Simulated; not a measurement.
# The lithium atom (doublet): density functionals in cc-pVQZ, part 2 of 2

Gaussian basis; cc-pVQZ, all electrons in the functionals, frozen cores in the correlation of double hybrids and RPA. Earlier steps stand in the parts before.

### Step 11. r2SCAN0 (unrestricted)

Contents of in.yaml:

```yaml
crystal:
  periodic: [false, false, false]
  atoms:
    - {symbol: Li, position_ang: [0.000000, 0.000000, 0.000000]}
basis:
  gaussian: {orbitals: cc-pVQZ}
magnetization: {spin_polarized: true, initial_magnetization: 1}
hamiltonian: {xc: {name: r2SCAN0}}
```

On the command line:

```bash
$ dft run in.yaml --threads 1 --pin off --events-out ev --progress --plain --max-ram 2393MiB
```

The program printed:

```text
Functional definition: r2SCAN0
  name "r2SCAN0"
  cite "Bursch, Neugebauer, Ehlert & Grimme, J. Chem. Phys. 156, 134105 (2022) doi:10.1063/5.0086040"
  cite "Furness, Kaplan, Ning, Perdew & Sun, J. Phys. Chem. Lett. 11, 8208 (2020) doi:10.1021/acs.jpclett.0c02405"
  cite "Furness, Kaplan, Ning, Perdew & Sun, J. Phys. Chem. Lett. 11, 9248 (2020) doi:10.1021/acs.jpclett.0c03077"
  parent r2scan
  parameter a = 0.25
  parameter k0 = 0.174
  parameter k1 = 0.065
  parameter a1 = 4.9479
  exchange = (1 - a)*r2scan_x(k0 = k0, k1 = k1, a1 = a1) + a*exact_x
  correlation = r2scan_c
158 factors; their error is unknown
mean field evaluation 1: about -203.5141 eV, gradient 4.5e-1 eV
mean field evaluation 2: about -203.5210 eV, gradient 1.1e-1 eV
mean field evaluation 4: about -203.5143 eV, gradient 3.6e-2 eV
mean field evaluation 8: about -203.5143 eV, gradient 1.7e-5 eV
mean field -203.51427072 eV, -7.4790115020 hartree, gradient 1.1e-5 eV, S^2 0.750017; 0 other end points of the search recorded, 0 dependent functions left out
reference -203.51429302 eV, -7.4790123217 hartree; 2, 1 occupied and 53, 54 virtual orbitals, 158 factors
Total energy: -203.51429302 eV, -7.4790123217 hartree
```

Run time: 0.78 s. Hardware: 1 thread of Arm Neoverse V2, shared host.

From the report: ⟨S²⟩ of the determinant 0.750 (pure doublet: 0.75).

### Step 12. BHLYP (unrestricted)

Edit in.yaml of step 11 so:

```diff
@@ -7,2 +7,2 @@
 magnetization: {spin_polarized: true, initial_magnetization: 1}
-hamiltonian: {xc: {name: r2SCAN0}}
+hamiltonian: {xc: {name: BHLYP}}
```

Launched as before.

The program printed:

```text
Functional definition: BHLYP
  name "BHLYP"
  cite "Becke, J. Chem. Phys. 98, 1372 (1993) doi:10.1063/1.464304"
  cite "Becke, Phys. Rev. A 38, 3098 (1988) doi:10.1103/PhysRevA.38.3098"
  cite "Lee, Yang & Parr, Phys. Rev. B 37, 785 (1988) doi:10.1103/PhysRevB.37.785"
  parameter a = 0.5
  exchange = (1 - a)*b88_x + a*exact_x
  correlation = lyp_c
158 factors; their error is unknown
mean field evaluation 1: about -203.6306 eV, gradient 5.6e-1 eV
mean field evaluation 2: about -203.6433 eV, gradient 1.8e-1 eV
mean field evaluation 4: about -203.6391 eV, gradient 1.8e-2 eV
mean field evaluation 8: about -203.6391 eV, gradient 1.7e-5 eV
mean field -203.63914062 eV, -7.4836003861 hartree, gradient 1.7e-5 eV, S^2 0.750022; 0 other end points of the search recorded, 0 dependent functions left out
reference -203.63925677 eV, -7.4836046548 hartree; 2, 1 occupied and 53, 54 virtual orbitals, 158 factors
Total energy: -203.63925677 eV, -7.4836046548 hartree
```

It took 0.42 s on 1 thread of Arm Neoverse V2, shared host.

From the report: ⟨S²⟩ of the determinant 0.750 (pure doublet: 0.75).

### Step 13. CAM-B3LYP (unrestricted)

Edit in.yaml of step 12 so:

```diff
@@ -7,2 +7,2 @@
 magnetization: {spin_polarized: true, initial_magnetization: 1}
-hamiltonian: {xc: {name: BHLYP}}
+hamiltonian: {xc: {name: CAM-B3LYP}}
```

The command is unchanged.

The program printed, shortened:

```text
Functional definition: CAM-B3LYP
  name "CAM-B3LYP"
  cite "Yanai, Tew & Handy, Chem. Phys. Lett. 393, 51 (2004) doi:10.1016/j.cplett.2004.06.011"
  cite "Iikura, Tsuneda, Yanai & Hirao, J. Chem. Phys. 115, 3540 (2001) doi:10.1063/1.1383587"
  cite "Becke, Phys. Rev. A 38, 3098 (1988) doi:10.1103/PhysRevA.38.3098"
  cite "Lee, Yang & Parr, Phys. Rev. B 37, 785 (1988) doi:10.1103/PhysRevB.37.785"
  cite "Vosko, Wilk & Nusair, Can. J. Phys. 58, 1200 (1980) doi:10.1139/p80-159"
[...]
  # Exact exchange under (alpha + beta erf(omega r))/r, Becke's under what is left of 1/r.
[...]
158 factors; their error is unknown
101 factors; integrals over basis functions are off by at most 1.3e-4 eV
[...]
mean field -203.28688205 eV, -7.4706551225 hartree, gradient 1.6e-5 eV, S^2 0.750009; 0 other end points of the search recorded, 0 dependent functions left out
reference -203.28696575 eV, -7.4706581985 hartree; 2, 1 occupied and 53, 54 virtual orbitals, 158 factors
Total energy: -203.28696575 eV, -7.4706581985 hartree
```

Wall time 0.54 s (1 thread of Arm Neoverse V2, shared host).

From the report: ⟨S²⟩ of the determinant 0.750 (pure doublet: 0.75).

### Step 14. wB97X-V (unrestricted)

Edit in.yaml of step 13 so:

```diff
@@ -7,2 +7,2 @@
 magnetization: {spin_polarized: true, initial_magnetization: 1}
-hamiltonian: {xc: {name: CAM-B3LYP}}
+hamiltonian: {xc: {name: wB97X-V}}
```

Same command.

The program printed, shortened:

```text
Functional definition: wB97X-V
  name "wB97X-V"
  cite "Mardirossian & Head-Gordon, Phys. Chem. Chem. Phys. 16, 9904 (2014) doi:10.1039/C3CP54374A"
  cite "Becke, J. Chem. Phys. 107, 8554 (1997) doi:10.1063/1.475007"
  cite "Vydrov & Van Voorhis, J. Chem. Phys. 133, 244103 (2010) doi:10.1063/1.3521275"
[...]
      + integral(e_c_pw_opposite_spin*poly(b97_u_opposite, cos0, cos1)) + vv10(b, c)
158 factors; their error is unknown
101 factors; integrals over basis functions are off by at most 5.5e-5 eV
[...]
mean field -203.50236985 eV, -7.4785741532 hartree, gradient 2.0e-5 eV, S^2 0.750004; 0 other end points of the search recorded, 0 dependent functions left out
reference -203.50237306 eV, -7.4785742710 hartree; 2, 1 occupied and 53, 54 virtual orbitals, 158 factors
Total energy: -203.50237306 eV, -7.4785742710 hartree
```

Run time: 1.4 s. Hardware: 1 thread of Arm Neoverse V2, shared host.

From the report: ⟨S²⟩ of the determinant 0.750 (pure doublet: 0.75).

### Step 15. wB97M-V (unrestricted)

Edit in.yaml of step 14 so:

```diff
@@ -7,2 +7,3 @@
 magnetization: {spin_polarized: true, initial_magnetization: 1}
-hamiltonian: {xc: {name: wB97X-V}}
+hamiltonian: {xc: {name: wB97M-V}}
+output: {orbitals: {seedname: orbitals}}
```

Same command.

The program printed, shortened:

```text
Functional definition: wB97M-V
  name "wB97M-V"
  cite "Mardirossian & Head-Gordon, J. Chem. Phys. 144, 214110 (2016) doi:10.1063/1.4952647"
  cite "Becke, J. Chem. Phys. 107, 8554 (1997) doi:10.1063/1.475007"
  cite "Vydrov & Van Voorhis, J. Chem. Phys. 133, 244103 (2010) doi:10.1063/1.3521275"
  # Of w^i u^j: cxij and so on, Table III.
[...]
  gx(w, u) = 1 - cx + cx01*u + cx10*w
  gss(w, u) = css00 + css04*u^4 + css10*w + css20*w^2 + css43*w^4*u^3
  gos(w, u) = cos00 + cos10*w + (cos20 + cos21*u)*w^2 + (cos60 + cos61*u)*w^6
[...]
      + integral(e_c_pw_mod_opposite_spin*gos(b97_w_opposite, b97_u_opposite)) + vv10(b, c)
158 factors; their error is unknown
101 factors; integrals over basis functions are off by at most 5.5e-5 eV
[...]
mean field -203.34775969 eV, -7.4728923346 hartree, gradient 6.6e-5 eV, S^2 0.750022; 0 other end points of the search recorded, 0 dependent functions left out
reference -203.34778723 eV, -7.4728933465 hartree; 2, 1 occupied and 53, 54 virtual orbitals, 158 factors
Total energy: -203.34778723 eV, -7.4728933465 hartree
```

Wall time 1.2 s (1 thread of Arm Neoverse V2, shared host).

From the report: ⟨S²⟩ of the determinant 0.750 (pure doublet: 0.75).

### Step 16. HSE06 (unrestricted)

Edit in.yaml of step 15 so:

```diff
@@ -7,3 +7,2 @@
 magnetization: {spin_polarized: true, initial_magnetization: 1}
-hamiltonian: {xc: {name: wB97M-V}}
-output: {orbitals: {seedname: orbitals}}
+hamiltonian: {xc: {name: HSE06}}
```

Launched as before.

The program printed, shortened:

```text
Functional definition: HSE06
  name "HSE06"
  cite "Heyd, Scuseria & Ernzerhof, J. Chem. Phys. 118, 8207 (2003) doi:10.1063/1.1564060"
  cite "Krukau, Vydrov, Izmaylov & Scuseria, J. Chem. Phys. 125, 224106 (2006) doi:10.1063/1.2404663"
  cite "Heyd & Scuseria, J. Chem. Phys. 120, 7274 (2004) doi:10.1063/1.1668634"
  cite "Ernzerhof & Perdew, J. Chem. Phys. 109, 3313 (1998) doi:10.1063/1.476928"
  cite "Perdew, Burke & Ernzerhof, Phys. Rev. Lett. 77, 3865 (1996) doi:10.1103/PhysRevLett.77.3865"
  parent pbe
[...]
  # The whole range is PBE's own exchange, as in plane waves. The composition of these papers is wPBEh.
[...]
158 factors; their error is unknown
27 factors; integrals over basis functions are off by at most 4.0e-5 eV
[...]
mean field -203.14659531 eV, -7.4654996798 hartree, gradient 1.2e-5 eV, S^2 0.750001; 0 other end points of the search recorded, 0 dependent functions left out
reference -203.14663399 eV, -7.4655011014 hartree; 2, 1 occupied and 53, 54 virtual orbitals, 158 factors
Total energy: -203.14663399 eV, -7.4655011014 hartree
```

Wall time 0.48 s (1 thread of Arm Neoverse V2, shared host).

From the report: ⟨S²⟩ of the determinant 0.750 (pure doublet: 0.75).

### Step 17. B2PLYP (unrestricted)

Edit in.yaml of step 16 so:

```diff
@@ -7,2 +7,3 @@
 magnetization: {spin_polarized: true, initial_magnetization: 1}
-hamiltonian: {xc: {name: HSE06}}
+hamiltonian: {xc: {name: B2PLYP}}
+correlation: {electrons: outside_noble_gas}
```

The command is unchanged.

The program printed, shortened:

```text
Functional definition: B2PLYP
  name "B2PLYP"
  cite "Grimme, J. Chem. Phys. 124, 034108 (2006) doi:10.1063/1.2148954"
  cite "Becke, Phys. Rev. A 38, 3098 (1988) doi:10.1103/PhysRevA.38.3098"
  cite "Lee, Yang & Parr, Phys. Rev. B 37, 785 (1988) doi:10.1103/PhysRevB.37.785"
[...]
308 factors; integrals over basis functions are off by at most 1.6e-4 eV
[...]
mean field -203.24812682 eV, -7.4692308940 hartree, gradient 3.9e-6 eV, S^2 0.750016; 0 other end points of the search recorded, 0 dependent functions left out
1 core orbitals not correlated: weight in the atoms' cores, before any rotation towards them, 1.000 or more for the frozen orbitals, at most 0.000 for the correlated occupied ones
reference -203.24823576 eV, -7.4692348978 hartree; 1, 0 occupied and 53, 54 virtual orbitals, 308 factors
second order 0.00000000 eV of doubles, -0.00000000 eV of singles
Total energy: -203.24823576 eV, -7.4692348978 hartree
```

Run time: 0.51 s. Hardware: 1 thread of Arm Neoverse V2, shared host.

From the report: ⟨S²⟩ of the determinant 0.750 (pure doublet: 0.75).

### Step 18. PBE-QIDH (unrestricted)

Edit in.yaml of step 17 so:

```diff
@@ -7,3 +7,3 @@
 magnetization: {spin_polarized: true, initial_magnetization: 1}
-hamiltonian: {xc: {name: B2PLYP}}
+hamiltonian: {xc: {name: PBE-QIDH}}
 correlation: {electrons: outside_noble_gas}
```

Launched as before.

The program printed, shortened:

```text
Functional definition: PBE-QIDH
  name "PBE-QIDH"
  cite "Brémond, Sancho-García, Pérez-Jiménez & Adamo, J. Chem. Phys. 141, 031101 (2014) doi:10.1063/1.4890314"
  cite "Perdew, Burke & Ernzerhof, Phys. Rev. Lett. 77, 3865 (1996) doi:10.1103/PhysRevLett.77.3865"
[...]
308 factors; integrals over basis functions are off by at most 1.6e-4 eV
[...]
mean field -202.98993229 eV, -7.4597424202 hartree, gradient 2.0e-6 eV, S^2 0.750009; 0 other end points of the search recorded, 0 dependent functions left out
1 core orbitals not correlated: weight in the atoms' cores, before any rotation towards them, 1.000 or more for the frozen orbitals, at most 0.000 for the correlated occupied ones
reference -202.98994412 eV, -7.4597428548 hartree; 1, 0 occupied and 53, 54 virtual orbitals, 308 factors
second order 0.00000000 eV of doubles, -0.00000000 eV of singles
Total energy: -202.98994412 eV, -7.4597428548 hartree
```

Wall time 0.57 s (1 thread of Arm Neoverse V2, shared host).

From the report: ⟨S²⟩ of the determinant 0.750 (pure doublet: 0.75).

### Step 19. RPA-PBE

Contents of in.yaml:

```yaml
crystal:
  periodic: [false, false, false]
  atoms:
    - {symbol: Li, position_ang: [0.000000, 0.000000, 0.000000]}
basis:
  gaussian: {orbitals: cc-pVQZ}
magnetization: {spin_polarized: true, initial_magnetization: 1}
hamiltonian: {xc: {name: PBE}}
correlation: {method: rpa, electrons: outside_noble_gas}
```

The command is unchanged.

The program printed:

```text
Functional definition: PBE
  name "PBE"
  cite "Perdew, Burke & Ernzerhof, Phys. Rev. Lett. 77, 3865 (1996) doi:10.1103/PhysRevLett.77.3865"
  parent pbe
  parameter kappa = 0.804
  parameter beta = 0.06672455060314922
  exchange = pbe_x(kappa = kappa, mu = beta*pi^2/3)
  correlation = pbe_c(beta = beta)
308 factors; integrals over basis functions are off by at most 1.6e-4 eV
mean field evaluation 1: about -203.0278 eV, gradient 3.7e-1 eV
mean field evaluation 2: about -203.0277 eV, gradient 3.7e-1 eV
mean field evaluation 4: about -203.0284 eV, gradient 2.9e-3 eV
mean field evaluation 8: about -203.0284 eV, gradient 2.2e-5 eV
mean field -203.02837037 eV, -7.4611549935 hartree, gradient 3.2e-7 eV, S^2 0.750001; 0 other end points of the search recorded, 0 dependent functions left out
1 core orbitals not correlated: weight in the atoms' cores, before any rotation towards them, 1.000 or more for the frozen orbitals, at most 0.000 for the correlated occupied ones
reference -202.22519584 eV, -7.4316388740 hartree; 1, 0 occupied and 53, 54 virtual orbitals, 308 factors
Total energy: -202.84102081 eV, -7.4542700243 hartree
```

It took 0.54 s on 1 thread of Arm Neoverse V2, shared host.

From the report: ⟨S²⟩ of the determinant 0.750 (pure doublet: 0.75).

### Step 20. Side by side

| functional | energy (eV) | ⟨S²⟩ | time |
| --- | --- | --- | --- |
| SPW92 | -199.8061 | 0.750 | 0.18 s |
| PBE | -203.0284 | 0.750 | 0.36 s |
| BLYP | -203.5804 | 0.750 | 0.45 s |
| revPBE | -203.7025 | 0.750 | 0.39 s |
| r2SCAN | -203.5223 | 0.750 | 1.7 s |
| B97M-V | -204.3277 | 0.750 | 2 s |
| PBE0 | -203.1789 | 0.750 | 0.39 s |
| B3LYP | -203.8737 | 0.750 | 0.45 s |
| r2SCANh | -203.5189 | 0.750 | 0.81 s |
| r2SCAN0 | -203.5143 | 0.750 | 0.78 s |
| BHLYP | -203.6393 | 0.750 | 0.42 s |
| CAM-B3LYP | -203.2870 | 0.750 | 0.54 s |
| wB97X-V | -203.5024 | 0.750 | 1.4 s |
| wB97M-V | -203.3478 | 0.750 | 1.2 s |
| HSE06 | -203.1466 | 0.750 | 0.48 s |
| B2PLYP | -203.2482 | 0.750 | 0.51 s |
| PBE-QIDH | -202.9899 | 0.750 | 0.57 s |
| RPA-PBE | -202.8410 | 0.750 | 0.54 s |

Orbital levels of the runs that wrote orbitals: PBE HOMO -3.22, LUMO -1.34 eV; PBE0 HOMO -3.83, LUMO -0.83 eV; wB97M-V HOMO -4.83, LUMO 0.21 eV.

### Step 21. Summary of results

This closing draws on all 2 parts.

```
                quantity                     value
spread of total energies                    4.5 eV
       quickest, slowest  SPW92 0.18 s, B97M-V 2 s
```

What this shows: Total energies of different functionals can't be ranked; only differences within one functional count. These atomic energies are the zero for atomisation energies at the same level.
